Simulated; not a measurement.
# AlNH (quartet): PBE, r2SCAN, PBE0, B3LYP, wB97M-V, B2PLYP over vertical spin and charge gaps, cc-pVTZ, part 2 of 3

Gaussian basis; cc-pVTZ, all electrons in the functionals, frozen cores in the correlation of double hybrids and RPA. Earlier steps stand in the parts before.

**16. PBE0, charge 1, quintet**

in.yaml

```yaml
crystal:
  periodic: [false, false, false]
  atoms:
    - {symbol: Al, position_ang: [0.000000, -0.031887, 0.689947]}
    - {symbol: N, position_ang: [0.000000, 0.120874, -1.212902]}
    - {symbol: H, position_ang: [0.000000, -0.826124, -1.614269]}
basis:
  gaussian: {orbitals: cc-pVTZ}
total_charge: 1
magnetization: {spin_polarized: true, initial_magnetization: 4}
hamiltonian: {xc: {name: PBE0}}
output: {forces: true, orbitals: {seedname: orbitals}}
```

Started as:

```sh
dft run in.yaml --threads 1 --pin off --events-out ev --progress --plain --max-ram 2560MiB --backend cpu
```

What it wrote (excerpt; [...] marks lines left out):

```text
Functional definition: PBE0
  name "PBE0"
  cite "Adamo & Barone, J. Chem. Phys. 110, 6158 (1999) doi:10.1063/1.478522"
  cite "Perdew, Burke & Ernzerhof, Phys. Rev. Lett. 77, 3865 (1996) doi:10.1103/PhysRevLett.77.3865"
  parent pbe
[...]
523 factors; their error is unknown
[...]
mean field -8083.91627703 eV, -297.0784437056 hartree, gradient 3.9e-6 eV, S^2 6.005365; 1 other end points of the search recorded, 0 dependent functions left out
[...]
reference -8083.91630451 eV, -297.0784447153 hartree; 12, 8 occupied and 66, 70 virtual orbitals, 523 factors
Total energy: -8083.91630451 eV, -297.0784447153 hartree
Atom 0 at     0.000000    -0.031887     0.689947 Å, force    -0.000000     0.732695     2.308747 eV/Å
Atom 1 at     0.000000     0.120874    -1.212902 Å, force    -0.000000    -1.098184    -0.618988 eV/Å
Atom 2 at     0.000000    -0.826124    -1.614269 Å, force     0.000000     0.365490    -1.689759 eV/Å
Dipole moment:     0.000000    -0.204594    -0.256687 e Å
```

It took 2.4 s on 1 thread of AMD EPYC 7R13, shared host.

From the report: ⟨S²⟩ of the determinant 6.005 (pure quintet: 6.00).

From charge 0, quartet: +1016.8 kJ/mol.

**17. B3LYP, charge 0, quartet**

in.yaml

```yaml
crystal:
  periodic: [false, false, false]
  atoms:
    - {symbol: Al, position_ang: [0.000000, -0.031887, 0.689947]}
    - {symbol: N, position_ang: [0.000000, 0.120874, -1.212902]}
    - {symbol: H, position_ang: [0.000000, -0.826124, -1.614269]}
basis:
  gaussian: {orbitals: cc-pVTZ}
magnetization: {spin_polarized: true, initial_magnetization: 3}
hamiltonian: {xc: {name: B3LYP}}
```

The command is unchanged.

What it wrote (excerpt; [...] marks lines left out):

```text
Functional definition: B3LYP
  name "B3LYP"
  cite "Stephens, Devlin, Chabalowski & Frisch, J. Phys. Chem. 98, 11623 (1994) doi:10.1021/j100096a001"
  cite "Becke, Phys. Rev. A 38, 3098 (1988) doi:10.1103/PhysRevA.38.3098"
  cite "Lee, Yang & Parr, Phys. Rev. B 37, 785 (1988) doi:10.1103/PhysRevB.37.785"
  cite "Vosko, Wilk & Nusair, Can. J. Phys. 58, 1200 (1980) doi:10.1139/p80-159"
[...]
520 factors; their error is unknown
[...]
mean field -8099.82382582 eV, -297.6630353410 hartree, gradient 2.1e-6 eV, S^2 3.757983; 5 other end points of the search recorded, 0 dependent functions left out
reference -8099.82400484 eV, -297.6630419200 hartree; 12, 9 occupied and 66, 69 virtual orbitals, 520 factors
Total energy: -8099.82400484 eV, -297.6630419200 hartree
```

Wall time 4.3 s (1 thread of AMD EPYC 7R13, shared host).

From the report: ⟨S²⟩ of the determinant 3.758 (pure quartet: 3.75).

**18. B3LYP, charge 0, doublet**

in.yaml, as its differences from that of step 17:

```diff
@@ -8,3 +8,3 @@
   gaussian: {orbitals: cc-pVTZ}
-magnetization: {spin_polarized: true, initial_magnetization: 3}
+magnetization: {spin_polarized: true, initial_magnetization: 1}
 hamiltonian: {xc: {name: B3LYP}}
```

The command is unchanged.

What it wrote (excerpt; [...] marks lines left out):

```text
Functional definition: B3LYP
  name "B3LYP"
  cite "Stephens, Devlin, Chabalowski & Frisch, J. Phys. Chem. 98, 11623 (1994) doi:10.1021/j100096a001"
  cite "Becke, Phys. Rev. A 38, 3098 (1988) doi:10.1103/PhysRevA.38.3098"
  cite "Lee, Yang & Parr, Phys. Rev. B 37, 785 (1988) doi:10.1103/PhysRevB.37.785"
  cite "Vosko, Wilk & Nusair, Can. J. Phys. 58, 1200 (1980) doi:10.1139/p80-159"
[...]
520 factors; their error is unknown
[...]
mean field -8102.38657852 eV, -297.7572147657 hartree, gradient 5.6e-6 eV, S^2 0.775255; 4 other end points of the search recorded, 0 dependent functions left out
reference -8102.38675659 eV, -297.7572213095 hartree; 11, 10 occupied and 67, 68 virtual orbitals, 520 factors
Total energy: -8102.38675659 eV, -297.7572213095 hartree
```

Wall time 5.5 s (1 thread of AMD EPYC 7R13, shared host).

From the report: ⟨S²⟩ of the determinant 0.775 (pure doublet: 0.75).

From charge 0, quartet: -247.3 kJ/mol.

**19. B3LYP, charge 0, sextet**

in.yaml, as its differences from that of step 18:

```diff
@@ -8,3 +8,3 @@
   gaussian: {orbitals: cc-pVTZ}
-magnetization: {spin_polarized: true, initial_magnetization: 1}
+magnetization: {spin_polarized: true, initial_magnetization: 5}
 hamiltonian: {xc: {name: B3LYP}}
```

Same command.

What it wrote (excerpt; [...] marks lines left out):

```text
Functional definition: B3LYP
  name "B3LYP"
  cite "Stephens, Devlin, Chabalowski & Frisch, J. Phys. Chem. 98, 11623 (1994) doi:10.1021/j100096a001"
  cite "Becke, Phys. Rev. A 38, 3098 (1988) doi:10.1103/PhysRevA.38.3098"
  cite "Lee, Yang & Parr, Phys. Rev. B 37, 785 (1988) doi:10.1103/PhysRevB.37.785"
  cite "Vosko, Wilk & Nusair, Can. J. Phys. 58, 1200 (1980) doi:10.1139/p80-159"
[...]
520 factors; their error is unknown
[...]
mean field -8094.82915734 eV, -297.4794846599 hartree, gradient 4.8e-5 eV, S^2 8.755136; 0 other end points of the search recorded, 0 dependent functions left out
reference -8094.82934853 eV, -297.4794916860 hartree; 13, 8 occupied and 65, 70 virtual orbitals, 520 factors
Total energy: -8094.82934853 eV, -297.4794916860 hartree
```

Wall time 1.3 s (1 thread of AMD EPYC 7R13, shared host).

From the report: ⟨S²⟩ of the determinant 8.755 (pure sextet: 8.75).

From charge 0, quartet: +481.9 kJ/mol.

**20. B3LYP, charge 1, triplet**

in.yaml, as its differences from that of step 19:

```diff
@@ -8,3 +8,4 @@
   gaussian: {orbitals: cc-pVTZ}
-magnetization: {spin_polarized: true, initial_magnetization: 5}
+total_charge: 1
+magnetization: {spin_polarized: true, initial_magnetization: 2}
 hamiltonian: {xc: {name: B3LYP}}
```

Launched as before.

What it wrote (excerpt; [...] marks lines left out):

```text
Functional definition: B3LYP
  name "B3LYP"
  cite "Stephens, Devlin, Chabalowski & Frisch, J. Phys. Chem. 98, 11623 (1994) doi:10.1021/j100096a001"
  cite "Becke, Phys. Rev. A 38, 3098 (1988) doi:10.1103/PhysRevA.38.3098"
  cite "Lee, Yang & Parr, Phys. Rev. B 37, 785 (1988) doi:10.1103/PhysRevB.37.785"
  cite "Vosko, Wilk & Nusair, Can. J. Phys. 58, 1200 (1980) doi:10.1139/p80-159"
[...]
520 factors; their error is unknown
[...]
mean field -8094.02628577 eV, -297.4499796741 hartree, gradient 2.2e-5 eV, S^2 2.016986; 0 other end points of the search recorded, 0 dependent functions left out
reference -8094.02646725 eV, -297.4499863432 hartree; 11, 9 occupied and 67, 69 virtual orbitals, 520 factors
Total energy: -8094.02646725 eV, -297.4499863432 hartree
```

It took 1.2 s on 1 thread of AMD EPYC 7R13, shared host.

From the report: ⟨S²⟩ of the determinant 2.017 (pure triplet: 2.00).

From charge 0, quartet: +559.4 kJ/mol.

**21. B3LYP, charge 1, quintet**

in.yaml, as its differences from that of step 20:

```diff
@@ -9,3 +9,3 @@
 total_charge: 1
-magnetization: {spin_polarized: true, initial_magnetization: 2}
+magnetization: {spin_polarized: true, initial_magnetization: 4}
 hamiltonian: {xc: {name: B3LYP}}
```

Same command.

What it wrote (excerpt; [...] marks lines left out):

```text
Functional definition: B3LYP
  name "B3LYP"
  cite "Stephens, Devlin, Chabalowski & Frisch, J. Phys. Chem. 98, 11623 (1994) doi:10.1021/j100096a001"
  cite "Becke, Phys. Rev. A 38, 3098 (1988) doi:10.1103/PhysRevA.38.3098"
  cite "Lee, Yang & Parr, Phys. Rev. B 37, 785 (1988) doi:10.1103/PhysRevB.37.785"
  cite "Vosko, Wilk & Nusair, Can. J. Phys. 58, 1200 (1980) doi:10.1139/p80-159"
[...]
520 factors; their error is unknown
[...]
mean field -8089.07594126 eV, -297.2680578688 hartree, gradient 7.2e-6 eV, S^2 6.004946; 4 other end points of the search recorded, 0 dependent functions left out
reference -8089.07612624 eV, -297.2680646667 hartree; 12, 8 occupied and 66, 70 virtual orbitals, 520 factors
Total energy: -8089.07612624 eV, -297.2680646667 hartree
```

Wall time 3.5 s (1 thread of AMD EPYC 7R13, shared host).

From the report: ⟨S²⟩ of the determinant 6.005 (pure quintet: 6.00).

From charge 0, quartet: +1037.0 kJ/mol.

**22. wB97M-V, charge 0, quartet**

in.yaml, as its differences from that of step 21:

```diff
@@ -8,4 +8,4 @@
   gaussian: {orbitals: cc-pVTZ}
-total_charge: 1
-magnetization: {spin_polarized: true, initial_magnetization: 4}
-hamiltonian: {xc: {name: B3LYP}}
+magnetization: {spin_polarized: true, initial_magnetization: 3}
+hamiltonian: {xc: {name: wB97M-V}}
+output: {orbitals: {seedname: orbitals}}
```

The command is unchanged.

What it wrote (excerpt; [...] marks lines left out):

```text
Functional definition: wB97M-V
  name "wB97M-V"
  cite "Mardirossian & Head-Gordon, J. Chem. Phys. 144, 214110 (2016) doi:10.1063/1.4952647"
  cite "Becke, J. Chem. Phys. 107, 8554 (1997) doi:10.1063/1.475007"
  cite "Vydrov & Van Voorhis, J. Chem. Phys. 133, 244103 (2010) doi:10.1063/1.3521275"
  # Of w^i u^j: cxij and so on, Table III.
[...]
  gx(w, u) = 1 - cx + cx01*u + cx10*w
[...]
      + integral(e_c_pw_mod_opposite_spin*gos(b97_w_opposite, b97_u_opposite)) + vv10(b, c)
508 factors; their error is unknown
111 factors; integrals over basis functions are off by at most 1.0e-4 eV
[...]
mean field -8098.02119279 eV, -297.5967897992 hartree, gradient 7.0e-6 eV, S^2 3.759574; 2 other end points of the search recorded, 0 dependent functions left out
reference -8098.02122564 eV, -297.5967910064 hartree; 12, 9 occupied and 66, 69 virtual orbitals, 508 factors
Total energy: -8098.02122564 eV, -297.5967910064 hartree
```

Run time: 11 s. Hardware: 1 thread of AMD EPYC 7R13, shared host; peak memory 0.26 GiB.

From the report: ⟨S²⟩ of the determinant 3.760 (pure quartet: 3.75).

**23. wB97M-V, charge 0, doublet**

in.yaml, as its differences from that of step 22:

```diff
@@ -8,4 +8,4 @@
   gaussian: {orbitals: cc-pVTZ}
-magnetization: {spin_polarized: true, initial_magnetization: 3}
+magnetization: {spin_polarized: true, initial_magnetization: 1}
 hamiltonian: {xc: {name: wB97M-V}}
-output: {orbitals: {seedname: orbitals}}
+output: {forces: true, orbitals: {seedname: orbitals}}
```

Launched as before.

What it wrote:

```text
Functional definition: wB97M-V
  name "wB97M-V"
  cite "Mardirossian & Head-Gordon, J. Chem. Phys. 144, 214110 (2016) doi:10.1063/1.4952647"
  cite "Becke, J. Chem. Phys. 107, 8554 (1997) doi:10.1063/1.475007"
  cite "Vydrov & Van Voorhis, J. Chem. Phys. 133, 244103 (2010) doi:10.1063/1.3521275"
  # Of w^i u^j: cxij and so on, Table III.
  parameter omega = 0.3/bohr
  parameter cx = 0.15
  parameter cx01 = 1.007
  parameter cx10 = 0.259
  parameter css00 = 0.443
  parameter css04 = -1.437
  parameter css10 = -4.535
  parameter css20 = -3.390
  parameter css43 = 4.278
  parameter cos00 = 1.000
  parameter cos10 = 1.358
  parameter cos20 = 2.924
  parameter cos21 = -8.812
  parameter cos60 = -1.390
  parameter cos61 = 9.142
  parameter b = 6.0
  parameter c = 0.01
  gx(w, u) = 1 - cx + cx01*u + cx10*w
  gss(w, u) = css00 + css04*u^4 + css10*w + css20*w^2 + css43*w^4*u^3
  gos(w, u) = cos00 + cos10*w + (cos20 + cos21*u)*w^2 + (cos60 + cos61*u)*w^6
  exchange = spin_sum(e_x_unif_sr(omega)*gx(b97_w, b97_u_x)) + cx*exact_x_sr(omega) + exact_x_lr(omega)
  correlation = spin_sum(e_c_pw_mod_same_spin*gss(b97_w, b97_u_same))
      + integral(e_c_pw_mod_opposite_spin*gos(b97_w_opposite, b97_u_opposite)) + vv10(b, c)
508 factors; their error is unknown
111 factors; integrals over basis functions are off by at most 1.0e-4 eV
mean field evaluation 1: about -8090.4069 eV, gradient 4.5e1 eV
mean field evaluation 2: about -8034.3008 eV, gradient 9.4e1 eV
mean field evaluation 4: about -8100.4933 eV, gradient 2.5e0 eV
mean field evaluation 8: about -8100.7420 eV, gradient 2.7e-1 eV
mean field evaluation 16: about -8100.7543 eV, gradient 2.6e-3 eV
mean field evaluation 32: about -8100.8360 eV, gradient 4.8e-2 eV
mean field -8100.83771815 eV, -297.7002951968 hartree, gradient 2.7e-6 eV, S^2 0.753455; 2 other end points of the search recorded, 0 dependent functions left out
the calculation of the forces begins
reference -8100.83775145 eV, -297.7002964206 hartree; 11, 10 occupied and 67, 68 virtual orbitals, 508 factors
Total energy: -8100.83775145 eV, -297.7002964206 hartree
Atom 0 at     0.000000    -0.031887     0.689947 Å, force    -0.000000     0.225698    -0.494700 eV/Å
Atom 1 at     0.000000     0.120874    -1.212902 Å, force     0.000000    -0.344364     0.818111 eV/Å
Atom 2 at     0.000000    -0.826124    -1.614269 Å, force    -0.000000     0.118666    -0.323411 eV/Å
Dipole moment:     0.000000    -0.272443     0.136613 e Å
```

Wall time 20 s (1 thread of AMD EPYC 7R13, shared host); peak memory 0.26 GiB.

From the report: ⟨S²⟩ of the determinant 0.753 (pure doublet: 0.75).

From charge 0, quartet: -271.8 kJ/mol.

**24. wB97M-V, charge 0, sextet**

in.yaml, as its differences from that of step 23:

```diff
@@ -8,4 +8,4 @@
   gaussian: {orbitals: cc-pVTZ}
-magnetization: {spin_polarized: true, initial_magnetization: 1}
+magnetization: {spin_polarized: true, initial_magnetization: 5}
 hamiltonian: {xc: {name: wB97M-V}}
-output: {forces: true, orbitals: {seedname: orbitals}}
+output: {orbitals: {seedname: orbitals}}
```

Launched as before.

What it wrote (excerpt; [...] marks lines left out):

```text
Functional definition: wB97M-V
  name "wB97M-V"
  cite "Mardirossian & Head-Gordon, J. Chem. Phys. 144, 214110 (2016) doi:10.1063/1.4952647"
  cite "Becke, J. Chem. Phys. 107, 8554 (1997) doi:10.1063/1.475007"
  cite "Vydrov & Van Voorhis, J. Chem. Phys. 133, 244103 (2010) doi:10.1063/1.3521275"
  # Of w^i u^j: cxij and so on, Table III.
[...]
  gx(w, u) = 1 - cx + cx01*u + cx10*w
[...]
      + integral(e_c_pw_mod_opposite_spin*gos(b97_w_opposite, b97_u_opposite)) + vv10(b, c)
508 factors; their error is unknown
111 factors; integrals over basis functions are off by at most 1.0e-4 eV
[...]
mean field -8093.03385297 eV, -297.4135084412 hartree, gradient 4.9e-5 eV, S^2 8.755157; 1 other end points of the search recorded, 0 dependent functions left out
reference -8093.03388479 eV, -297.4135096107 hartree; 13, 8 occupied and 65, 70 virtual orbitals, 508 factors
Total energy: -8093.03388479 eV, -297.4135096107 hartree
```

Run time: 4.2 s. Hardware: 1 thread of AMD EPYC 7R13, shared host.

From the report: ⟨S²⟩ of the determinant 8.755 (pure sextet: 8.75).

From charge 0, quartet: +481.2 kJ/mol.

**25. wB97M-V, charge 1, triplet**

in.yaml, as its differences from that of step 24:

```diff
@@ -8,3 +8,4 @@
   gaussian: {orbitals: cc-pVTZ}
-magnetization: {spin_polarized: true, initial_magnetization: 5}
+total_charge: 1
+magnetization: {spin_polarized: true, initial_magnetization: 2}
 hamiltonian: {xc: {name: wB97M-V}}
```

Launched as before.

What it wrote (excerpt; [...] marks lines left out):

```text
Functional definition: wB97M-V
  name "wB97M-V"
  cite "Mardirossian & Head-Gordon, J. Chem. Phys. 144, 214110 (2016) doi:10.1063/1.4952647"
  cite "Becke, J. Chem. Phys. 107, 8554 (1997) doi:10.1063/1.475007"
  cite "Vydrov & Van Voorhis, J. Chem. Phys. 133, 244103 (2010) doi:10.1063/1.3521275"
  # Of w^i u^j: cxij and so on, Table III.
[...]
  gx(w, u) = 1 - cx + cx01*u + cx10*w
[...]
      + integral(e_c_pw_mod_opposite_spin*gos(b97_w_opposite, b97_u_opposite)) + vv10(b, c)
508 factors; their error is unknown
111 factors; integrals over basis functions are off by at most 1.0e-4 eV
[...]
mean field -8092.52242557 eV, -297.3947138309 hartree, gradient 5.1e-5 eV, S^2 2.018603; 0 other end points of the search recorded, 0 dependent functions left out
reference -8092.52246151 eV, -297.3947151518 hartree; 11, 9 occupied and 67, 69 virtual orbitals, 508 factors
Total energy: -8092.52246151 eV, -297.3947151518 hartree
```

Wall time 4 s (1 thread of AMD EPYC 7R13, shared host).

From the report: ⟨S²⟩ of the determinant 2.019 (pure triplet: 2.00).

From charge 0, quartet: +530.6 kJ/mol.

**26. wB97M-V, charge 1, quintet**

in.yaml, as its differences from that of step 25:

```diff
@@ -9,4 +9,4 @@
 total_charge: 1
-magnetization: {spin_polarized: true, initial_magnetization: 2}
+magnetization: {spin_polarized: true, initial_magnetization: 4}
 hamiltonian: {xc: {name: wB97M-V}}
-output: {orbitals: {seedname: orbitals}}
+output: {forces: true, orbitals: {seedname: orbitals}}
```

Launched as before.

What it wrote:

```text
Functional definition: wB97M-V
  name "wB97M-V"
  cite "Mardirossian & Head-Gordon, J. Chem. Phys. 144, 214110 (2016) doi:10.1063/1.4952647"
  cite "Becke, J. Chem. Phys. 107, 8554 (1997) doi:10.1063/1.475007"
  cite "Vydrov & Van Voorhis, J. Chem. Phys. 133, 244103 (2010) doi:10.1063/1.3521275"
  # Of w^i u^j: cxij and so on, Table III.
  parameter omega = 0.3/bohr
  parameter cx = 0.15
  parameter cx01 = 1.007
  parameter cx10 = 0.259
  parameter css00 = 0.443
  parameter css04 = -1.437
  parameter css10 = -4.535
  parameter css20 = -3.390
  parameter css43 = 4.278
  parameter cos00 = 1.000
  parameter cos10 = 1.358
  parameter cos20 = 2.924
  parameter cos21 = -8.812
  parameter cos60 = -1.390
  parameter cos61 = 9.142
  parameter b = 6.0
  parameter c = 0.01
  gx(w, u) = 1 - cx + cx01*u + cx10*w
  gss(w, u) = css00 + css04*u^4 + css10*w + css20*w^2 + css43*w^4*u^3
  gos(w, u) = cos00 + cos10*w + (cos20 + cos21*u)*w^2 + (cos60 + cos61*u)*w^6
  exchange = spin_sum(e_x_unif_sr(omega)*gx(b97_w, b97_u_x)) + cx*exact_x_sr(omega) + exact_x_lr(omega)
  correlation = spin_sum(e_c_pw_mod_same_spin*gss(b97_w, b97_u_same))
      + integral(e_c_pw_mod_opposite_spin*gos(b97_w_opposite, b97_u_opposite)) + vv10(b, c)
508 factors; their error is unknown
111 factors; integrals over basis functions are off by at most 1.0e-4 eV
mean field evaluation 1: about -8077.7873 eV, gradient 3.6e1 eV
mean field evaluation 2: about -8080.7108 eV, gradient 3.5e1 eV
mean field evaluation 4: about -8087.2350 eV, gradient 1.8e0 eV
mean field evaluation 8: about -8087.4180 eV, gradient 1.5e-1 eV
mean field evaluation 16: about -8087.4255 eV, gradient 1.7e-3 eV
mean field -8087.42552341 eV, -297.2074061315 hartree, gradient 8.3e-6 eV, S^2 6.005258; 1 other end points of the search recorded, 0 dependent functions left out
the calculation of the forces begins
reference -8087.42555800 eV, -297.2074074027 hartree; 12, 8 occupied and 66, 70 virtual orbitals, 508 factors
Total energy: -8087.42555800 eV, -297.2074074027 hartree
Atom 0 at     0.000000    -0.031887     0.689947 Å, force    -0.000000     0.736348     2.412206 eV/Å
Atom 1 at     0.000000     0.120874    -1.212902 Å, force     0.000000    -1.179375    -0.731276 eV/Å
Atom 2 at     0.000000    -0.826124    -1.614269 Å, force    -0.000000     0.443026    -1.680930 eV/Å
Dipole moment:     0.000000    -0.204973    -0.246472 e Å
```

Wall time 9 s (1 thread of AMD EPYC 7R13, shared host); peak memory 0.25 GiB.

From the report: ⟨S²⟩ of the determinant 6.005 (pure quintet: 6.00).

From charge 0, quartet: +1022.3 kJ/mol.

**27. B2PLYP, charge 0, quartet**

in.yaml

```yaml
crystal:
  periodic: [false, false, false]
  atoms:
    - {symbol: Al, position_ang: [0.000000, -0.031887, 0.689947]}
    - {symbol: N, position_ang: [0.000000, 0.120874, -1.212902]}
    - {symbol: H, position_ang: [0.000000, -0.826124, -1.614269]}
basis:
  gaussian: {orbitals: cc-pVTZ}
magnetization: {spin_polarized: true, initial_magnetization: 3}
hamiltonian: {xc: {name: B2PLYP}}
correlation: {electrons: outside_noble_gas}
```

Launched as before.

What it wrote (excerpt; [...] marks lines left out):

```text
Functional definition: B2PLYP
  name "B2PLYP"
  cite "Grimme, J. Chem. Phys. 124, 034108 (2006) doi:10.1063/1.2148954"
  cite "Becke, Phys. Rev. A 38, 3098 (1988) doi:10.1103/PhysRevA.38.3098"
  cite "Lee, Yang & Parr, Phys. Rev. B 37, 785 (1988) doi:10.1103/PhysRevB.37.785"
[...]
476 factors; integrals over basis functions are off by at most 9.9e-4 eV
[...]
mean field -8093.02009487 eV, -297.4130028402 hartree, gradient 5.4e-6 eV, S^2 3.766157; 4 other end points of the search recorded, 0 dependent functions left out
6 core orbitals not correlated: weight in the atoms' cores, before any rotation towards them, 1.000 or more for the frozen orbitals, at most 0.000 for the correlated occupied ones
reference -8093.02020840 eV, -297.4130070124 hartree; 6, 3 occupied and 66, 69 virtual orbitals, 476 factors
second order -6.91558439 eV of doubles, -0.00000000 eV of singles
Total energy: -8094.88741618 eV, -297.4816256329 hartree
```

It took 4 s on 1 thread of AMD EPYC 7R13, shared host.

From the report: ⟨S²⟩ of the determinant 3.766 (pure quartet: 3.75).

**28. B2PLYP, charge 0, doublet**

in.yaml, as its differences from that of step 27:

```diff
@@ -8,3 +8,3 @@
   gaussian: {orbitals: cc-pVTZ}
-magnetization: {spin_polarized: true, initial_magnetization: 3}
+magnetization: {spin_polarized: true, initial_magnetization: 1}
 hamiltonian: {xc: {name: B2PLYP}}
```

The command is unchanged.

What it wrote (excerpt; [...] marks lines left out):

```text
Functional definition: B2PLYP
  name "B2PLYP"
  cite "Grimme, J. Chem. Phys. 124, 034108 (2006) doi:10.1063/1.2148954"
  cite "Becke, Phys. Rev. A 38, 3098 (1988) doi:10.1103/PhysRevA.38.3098"
  cite "Lee, Yang & Parr, Phys. Rev. B 37, 785 (1988) doi:10.1103/PhysRevB.37.785"
[...]
476 factors; integrals over basis functions are off by at most 9.9e-4 eV
[...]
mean field -8095.36739671 eV, -297.4992645919 hartree, gradient 1.2e-6 eV, S^2 0.755306; 8 other end points of the search recorded, 0 dependent functions left out
6 core orbitals not correlated: weight in the atoms' cores, before any rotation towards them, 1.000 or more for the frozen orbitals, at most 0.000 for the correlated occupied ones
reference -8095.36750946 eV, -297.4992687354 hartree; 5, 4 occupied and 67, 68 virtual orbitals, 476 factors
second order -7.63733070 eV of doubles, -0.00000000 eV of singles
Total energy: -8097.42958875 eV, -297.5750487516 hartree
```

It took 8 s on 1 thread of AMD EPYC 7R13, shared host.

From the report: ⟨S²⟩ of the determinant 0.755 (pure doublet: 0.75).

From charge 0, quartet: -245.3 kJ/mol.

[end of part 2 of 3]
